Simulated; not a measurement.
**SiClO (doublet): one geometry, many settings**

Aim: run SiClO (doublet) at one geometry under a spread of methods and options, and see what each costs and gives.

Method: the settings change from run to run; program: unnamed code, Gaussian basis.

31 further runs of the same task are left out: 6 for a known fault of the program, 11 that didn't finish, 14 set aside as unsound or not needed. Runs told in other sessions of the task aren't counted.

## 1. The geometry

The geometry is a PBE0/def2-TZVP stationary point (not a proven minimum) of the parent state, kept for this charge and spin.

3 atoms, charge 0, spin multiplicity 2.

Atoms are counted from 1 here; the program's logs count them from 0.

Bond lengths: Cl1–Si2 2.047 Å, Si2–O3 1.723 Å. Angles: Cl1–Si2–O3 117.5°.

## 2. NEVPT2(5,3)/cc-pVDZ

in.yaml

```yaml
crystal:
  periodic: [false, false, false]
  atoms:
    - {symbol: Cl, position_ang: [0.000000, -0.182593, 1.317915]}
    - {symbol: Si, position_ang: [0.000000, 0.559430, -0.589798]}
    - {symbol: O, position_ang: [0.000000, -0.577421, -1.885025]}
basis:
  gaussian: {orbitals: cc-pVDZ}
magnetization: {spin_polarized: false, initial_magnetization: 1}
correlation: {method: sc_nevpt2, electrons: outside_noble_gas, active_space: {window: {electrons: 5, orbitals: 3}}}
```

Command:

```console
> dft run in.yaml --threads 1 --pin off --events-out ev --progress --plain --max-ram 2393MiB
```

The program printed:

```text
Functional definition: HF
  name "HF"
  cite "Fock, Z. Phys. 61, 126 (1930) doi:10.1007/BF01340294"
  parent pbe
  exchange = exact_x
  correlation = 0
508 factors; integrals over basis functions are off by at most 6.9e-4 eV
mean field evaluation 1: about -22396.3357 eV, gradient 4.5e1 eV
mean field evaluation 2: about -22396.3612 eV, gradient 4.5e1 eV
mean field evaluation 4: about -22401.9162 eV, gradient 6.0e0 eV
mean field evaluation 8: about -22402.1427 eV, gradient 1.4e0 eV
mean field evaluation 16: about -22402.9225 eV, gradient 3.5e-2 eV
mean field evaluation 32: about -22402.6828 eV, gradient 3.1e0 eV
mean field evaluation 64: about -22402.4227 eV, gradient 4.8e-1 eV
mean field evaluation 96: about -22402.7912 eV, gradient 1.8e0 eV
mean field evaluation 128: about -22402.3714 eV, gradient 2.7e-1 eV
mean field evaluation 160: about -22402.1845 eV, gradient 1.5e0 eV
mean field -22402.92253389 eV, -823.2922178741 hartree, gradient 1.9e-6 eV, S^2 0.750000; 14 other end points of the search recorded, 0 dependent functions left out
reference -22402.92253389 eV, -823.2922178741 hartree; 20, 19 occupied and 30, 31 virtual orbitals, 508 factors
state -22402.92253389 eV, -823.2922178741 hartree
state -22402.92253389 eV, -823.2922178741 hartree; corrected -22412.59333167 eV, -823.6476131373 hartree
WARN: 2 active orbitals are nearly empty or full. The corrections depend on them more than the energy does, and are more stable in an active space without them
Total energy: -22412.59333167 eV, -823.6476131373 hartree
```

It took 7 s on 1 thread of Arm Neoverse V1, shared host.

From the report: 2 determinants; active occupations 2.00, 2.00, 1.00. The report marks this result as in doubt.

## 3. CASCI(3,4)/STO-3G

in.yaml

```yaml
crystal:
  periodic: [false, false, false]
  atoms:
    - {symbol: Cl, position_ang: [0.000000, -0.182593, 1.317915]}
    - {symbol: Si, position_ang: [0.000000, 0.559430, -0.589798]}
    - {symbol: O, position_ang: [0.000000, -0.577421, -1.885025]}
basis:
  gaussian: {orbitals: STO-3G}
magnetization: {spin_polarized: false, initial_magnetization: 1}
correlation: {active_space: {window: {electrons: 3, orbitals: 4}, fixed_orbitals: true}}
scf: {lower_state_search: off}
```

Same command.

The program printed (excerpt; [...] marks lines left out):

```text
Functional definition: HF
  name "HF"
  cite "Fock, Z. Phys. 61, 126 (1930) doi:10.1007/BF01340294"
  parent pbe
[...]
258 factors; integrals over basis functions are off by at most 1.4e-5 eV
[...]
mean field -22150.77256899 eV, -814.0258775773 hartree, gradient 1.8e-6 eV, S^2 0.750000; 0 other end points of the search recorded, 0 dependent functions left out
reference -22150.77256899 eV, -814.0258775773 hartree; 20, 19 occupied and 3, 4 virtual orbitals, 258 factors
state -22150.97585524 eV, -814.0333482095 hartree
Total energy: -22150.97585524 eV, -814.0333482095 hartree
Checks for a lower state left out: stability, starts, cluster_reference, orbital_swaps, neighbouring_geometries, increment
```

Wall time 0.12 s (1 thread of Arm Neoverse V1, shared host).

From the report: 12 determinants; active occupations 1.97, 1.00, 0.02, 0.01.

## 4. CASSCF(3,7)/cc-pVDZ

in.yaml

```yaml
crystal:
  periodic: [false, false, false]
  atoms:
    - {symbol: Cl, position_ang: [0.000000, -0.182593, 1.317915]}
    - {symbol: Si, position_ang: [0.000000, 0.559430, -0.589798]}
    - {symbol: O, position_ang: [0.000000, -0.577421, -1.885025]}
basis:
  gaussian: {orbitals: cc-pVDZ}
magnetization: {spin_polarized: false, initial_magnetization: 1}
hamiltonian: {pseudopotentials: {relativity: scalar}}
correlation: {active_space: {window: {electrons: 3, orbitals: 7}, states: [{multiplicity: 2, weights: [0.5, 1]}]}}
```

The command is unchanged.

The program printed (excerpt; [...] marks lines left out):

```text
Functional definition: HF
  name "HF"
  cite "Fock, Z. Phys. 61, 126 (1930) doi:10.1007/BF01340294"
  parent pbe
[...]
921 factors; integrals over basis functions are off by at most 9.9e-8 eV
[...]
mean field -22452.85811865 eV, -825.1273167665 hartree, gradient 2.7e-6 eV, S^2 0.750000; 14 other end points of the search recorded, 0 dependent functions left out
reference -22452.85811865 eV, -825.1273167665 hartree; 20, 19 occupied and 30, 31 virtual orbitals, 921 factors
state -22453.04200918 eV, -825.1340746190 hartree
state -22452.95343767 eV, -825.1308196759 hartree
Total energy: -22452.98296151 eV, -825.1319046570 hartree
Relativity: scalar
```

Run time: 20 s. Hardware: 1 thread of Arm Neoverse V1, shared host.

From the report: 147 determinants; active occupations (of the averaged states) 1.51, 1.29, 0.17, 0.02, 0.01, 0.00, 0.00.

## 5. CISD/cc-pVDZ

in.yaml

```yaml
crystal:
  periodic: [false, false, false]
  atoms:
    - {symbol: Cl, position_ang: [0.000000, -0.182593, 1.317915]}
    - {symbol: Si, position_ang: [0.000000, 0.559430, -0.589798]}
    - {symbol: O, position_ang: [0.000000, -0.577421, -1.885025]}
basis:
  gaussian: {orbitals: cc-pVDZ}
magnetization: {spin_polarized: false, initial_magnetization: 1}
correlation: {active_space: {ras: {orbitals: [8, 1, 30], electrons: 17, max_holes: 2, max_particles: 2}, fixed_orbitals: true}}
scf: {lower_state_search: off}
output: {forces: true}
```

Launched as before.

The program printed (excerpt; [...] marks lines left out):

```text
Functional definition: HF
  name "HF"
  cite "Fock, Z. Phys. 61, 126 (1930) doi:10.1007/BF01340294"
  parent pbe
[...]
508 factors; integrals over basis functions are off by at most 6.9e-4 eV
[...]
mean field -22402.92253389 eV, -823.2922178741 hartree, gradient 1.9e-6 eV, S^2 0.750000; 0 other end points of the search recorded, 0 dependent functions left out
reference -22402.92253389 eV, -823.2922178741 hartree; 20, 19 occupied and 30, 31 virtual orbitals, 508 factors
state -22412.49296166 eV, -823.6439246075 hartree
[...]
Total energy: -22412.49296166 eV, -823.6439246075 hartree
Atom 0 at     0.000000    -0.182593     1.317915 Å, force     0.000000    -0.817193     0.504547 eV/Å
Atom 1 at     0.000000     0.559430    -0.589798 Å, force     0.000000     0.240076    -2.204052 eV/Å
Atom 2 at     0.000000    -0.577421    -1.885025 Å, force     0.000000     0.577118     1.699504 eV/Å
Dipole moment:    -0.000000     0.128721     0.196681 e Å
Checks for a lower state left out: starts, cluster_reference, orbital_swaps, neighbouring_geometries, increment
```

Run time: 11 s. Hardware: 1 thread of Arm Neoverse V1, shared host.

From the report: 76,457 determinants.

## 6. MP2 on ROHF/cc-pVDZ

in.yaml, as its differences from that of step 5:

```diff
@@ -9,4 +9,2 @@
 magnetization: {spin_polarized: false, initial_magnetization: 1}
-correlation: {active_space: {ras: {orbitals: [8, 1, 30], electrons: 17, max_holes: 2, max_particles: 2}, fixed_orbitals: true}}
-scf: {lower_state_search: off}
-output: {forces: true}
+correlation: {method: mp2, electrons: outside_noble_gas}
```

Same command.

The program printed (excerpt; [...] marks lines left out):

```text
Functional definition: HF
  name "HF"
  cite "Fock, Z. Phys. 61, 126 (1930) doi:10.1007/BF01340294"
  parent pbe
[...]
508 factors; integrals over basis functions are off by at most 6.9e-4 eV
[...]
mean field -22402.92253389 eV, -823.2922178741 hartree, gradient 1.9e-6 eV, S^2 0.750000; 14 other end points of the search recorded, 0 dependent functions left out
[...]
11 core orbitals not correlated: weight in the atoms' cores, before any rotation towards them, 1.000 or more for the frozen orbitals, at most 0.000 for the correlated occupied ones
reference -22402.92253389 eV, -823.2922178741 hartree; 9, 8 occupied and 30, 31 virtual orbitals, 508 factors
second order -9.71884993 eV of doubles, -0.08608198 eV of singles
Total energy: -22412.72746580 eV, -823.6525424757 hartree
```

It took 6 s on 1 thread of Arm Neoverse V1, shared host.

## 7. HF (ROHF)/cc-pVDZ

in.yaml, as its differences from that of step 6:

```diff
@@ -7,4 +7,5 @@
 basis:
-  gaussian: {orbitals: cc-pVDZ}
+  gaussian: {orbitals: cc-pVDZ, fitting: {mean_field: def2-universal-jkfit}, point_charges: [{charge: 0.50, position_ang: [4.465, -0.129, 0.249]}]}
 magnetization: {spin_polarized: false, initial_magnetization: 1}
-correlation: {method: mp2, electrons: outside_noble_gas}
+hamiltonian: {xc: hf}
+output: {orbitals: {seedname: orbitals}}
```

The command is unchanged.

The program printed (excerpt; [...] marks lines left out):

```text
Functional definition: HF
  name "HF"
  cite "Fock, Z. Phys. 61, 126 (1930) doi:10.1007/BF01340294"
  parent pbe
[...]
333 factors; integrals over basis functions are off by at most 9.0e-2 eV
[...]
mean field -22402.85722886 eV, -823.2898179584 hartree, gradient 1.3e-5 eV, S^2 0.750000; 2 other end points of the search recorded, 0 dependent functions left out
reference -22402.85722886 eV, -823.2898179584 hartree; 20, 19 occupied and 30, 31 virtual orbitals, 333 factors
Total energy: -22402.85722886 eV, -823.2898179584 hartree
```

It took 1.2 s on 1 thread of Arm Neoverse V1, shared host.

## 8. CCSD on UHF/cc-pVDZ

in.yaml

```yaml
crystal:
  periodic: [false, false, false]
  atoms:
    - {symbol: Cl, position_ang: [0.000000, -0.182593, 1.317915]}
    - {symbol: Si, position_ang: [0.000000, 0.559430, -0.589798]}
    - {symbol: O, position_ang: [0.000000, -0.577421, -1.885025]}
basis:
  gaussian: {orbitals: cc-pVDZ}
magnetization: {spin_polarized: true, initial_magnetization: 1}
correlation: {method: ccsd, electrons: outside_noble_gas}
scf: {lower_state_search: light}
```

Launched as before.

The program printed (excerpt; [...] marks lines left out):

```text
Functional definition: HF
  name "HF"
  cite "Fock, Z. Phys. 61, 126 (1930) doi:10.1007/BF01340294"
  parent pbe
[...]
508 factors; integrals over basis functions are off by at most 6.9e-4 eV
[...]
mean field -22403.07868538 eV, -823.2979563356 hartree, gradient 8.1e-6 eV, S^2 0.851935; 19 other end points of the search recorded, 0 dependent functions left out
determinant -22403.07868538 eV, -823.2979563356 hartree, with singles and doubles -22413.86696021 eV, -823.6944181230 hartree
determinant -22403.07516301 eV, -823.2978268910 hartree, with singles and doubles -22413.89042782 eV, -823.6952805418 hartree
determinant -22402.46672720 eV, -823.2754672871 hartree, with singles and doubles -22412.89276489 eV, -823.6586171053 hartree
determinant -22402.31544208 eV, -823.2699076615 hartree, with singles and doubles -22413.66290092 eV, -823.6869190824 hartree
[...]
determinant -22403.07516301 eV, -823.2978268910 hartree, with singles and doubles -22414.02039600 eV, -823.7000567844 hartree
determinant -22402.31544208 eV, -823.2699076615 hartree, with singles and doubles -22413.85280493 eV, -823.6938979260 hartree
determinant -22402.18540113 eV, -823.2651287447 hartree, with singles and doubles -22413.92750243 eV, -823.6966430086 hartree
11 core orbitals not correlated: weight in the atoms' cores, before any rotation towards them, 1.000 or more for the frozen orbitals, at most 0.000 for the correlated occupied ones
reference -22403.07516301 eV, -823.2978268910 hartree; 9, 8 occupied and 30, 31 virtual orbitals, 508 factors
second order -9.71908492 eV of doubles, -0.00000000 eV of singles
cycle   1  -10.94523196 eV  change    1.0e-6 eV  update   2.1e-6
WARN: the results are in doubt because among natural orbitals full CI differs from the method by -0.126 eV
Total energy: -22414.02039498 eV, -823.7000567467 hartree
In doubt: among natural orbitals full CI differs from the method by -0.126 eV
```

Wall time 19 s (1 thread of Arm Neoverse V1, shared host).

From the report: ⟨S²⟩ of the determinant 0.779 (pure doublet: 0.75); correlation -10.9452 eV; T1 0.086; largest double amplitude 0.10. Mind the lines of doubt at the end of the log.

## 9. CCSD(T) on UHF/cc-pVDZ

in.yaml, as its differences from that of step 8:

```diff
@@ -9,3 +9,3 @@
 magnetization: {spin_polarized: true, initial_magnetization: 1}
-correlation: {method: ccsd, electrons: outside_noble_gas}
+correlation: {method: ccsd_t, electrons: valence, diis_vectors: 4}
 scf: {lower_state_search: light}
```

The command is unchanged.

The program printed (excerpt; [...] marks lines left out):

```text
Functional definition: HF
  name "HF"
  cite "Fock, Z. Phys. 61, 126 (1930) doi:10.1007/BF01340294"
  parent pbe
[...]
508 factors; integrals over basis functions are off by at most 6.9e-4 eV
[...]
mean field -22403.07868538 eV, -823.2979563356 hartree, gradient 8.1e-6 eV, S^2 0.851935; 19 other end points of the search recorded, 0 dependent functions left out
determinant -22403.07868538 eV, -823.2979563356 hartree, with singles and doubles -22413.86696021 eV, -823.6944181230 hartree
determinant -22403.07516301 eV, -823.2978268910 hartree, with singles and doubles -22413.89042782 eV, -823.6952805418 hartree
determinant -22402.46672720 eV, -823.2754672871 hartree, with singles and doubles -22412.89276489 eV, -823.6586171053 hartree
determinant -22402.31544208 eV, -823.2699076615 hartree, with singles and doubles -22413.66290092 eV, -823.6869190824 hartree
[...]
determinant -22403.07868538 eV, -823.2979563356 hartree, with singles and doubles -22414.00937399 eV, -823.6996517328 hartree
determinant -22403.07516301 eV, -823.2978268910 hartree, with singles and doubles -22414.02039600 eV, -823.7000567844 hartree
determinant -22402.31544208 eV, -823.2699076615 hartree, with singles and doubles -22413.85280493 eV, -823.6938979260 hartree
determinant -22402.18540113 eV, -823.2651287447 hartree, with singles and doubles -22413.92750243 eV, -823.6966430086 hartree
11 core orbitals not correlated: weight in the atoms' cores, before any rotation towards them, 1.000 or more for the frozen orbitals, at most 0.000 for the correlated occupied ones
reference -22403.07516301 eV, -823.2978268910 hartree; 9, 8 occupied and 30, 31 virtual orbitals, 508 factors
second order -9.71908492 eV of doubles, -0.00000000 eV of singles
cycle   1  -10.94523196 eV  change    1.0e-6 eV  update   2.1e-6
perturbative correction -0.38087679 eV, -0.0139969637 hartree
Total energy: -22414.40127176 eV, -823.7140537103 hartree
```

It took 20 s on 1 thread of Arm Neoverse V1, shared host.

From the report: ⟨S²⟩ of the determinant 0.779 (pure doublet: 0.75); correlation -11.3261 eV; T1 0.086; largest double amplitude 0.10.

## 10. All runs side by side

 † marks a result that the program doubts.

```csv
level,correlated,functions,energy (eV),time
"NEVPT2(5,3)/cc-pVDZ †",outside noble gas,50,-22412.5933,7 s
"CASCI(3,4)/STO-3G",,23,-22150.9759,0.12 s
"CASSCF(3,7)/cc-pVDZ (mean of several states, relativity set)",,50,-22452.9830,20 s
CISD/cc-pVDZ,outside noble gas,50,-22412.4930,11 s
MP2 on ROHF/cc-pVDZ,outside noble gas,50,-22412.7275,6 s
HF (ROHF)/cc-pVDZ (beside a point charge),,50,-22402.8572,1.2 s
CCSD on UHF/cc-pVDZ †,outside noble gas,50,-22414.0204,19 s
CCSD(T) on UHF/cc-pVDZ,valence,50,-22414.4013,20 s
```

## 11. Summary of results

```
quantity                                                               value
    runs                                                                   8
quickest                                           CASCI(3,4)/STO-3G, 0.12 s
 slowest  CASSCF(3,7)/cc-pVDZ (mean of several states, relativity set), 20 s
```

What this shows: Total energies in different bases, with other cores or another treatment of relativity can't be set against each other. CASSCF(3,7)/cc-pVDZ (mean of several states, relativity set) took 167 times as long as CASCI(3,4)/STO-3G; the jobs differ in more than the method.
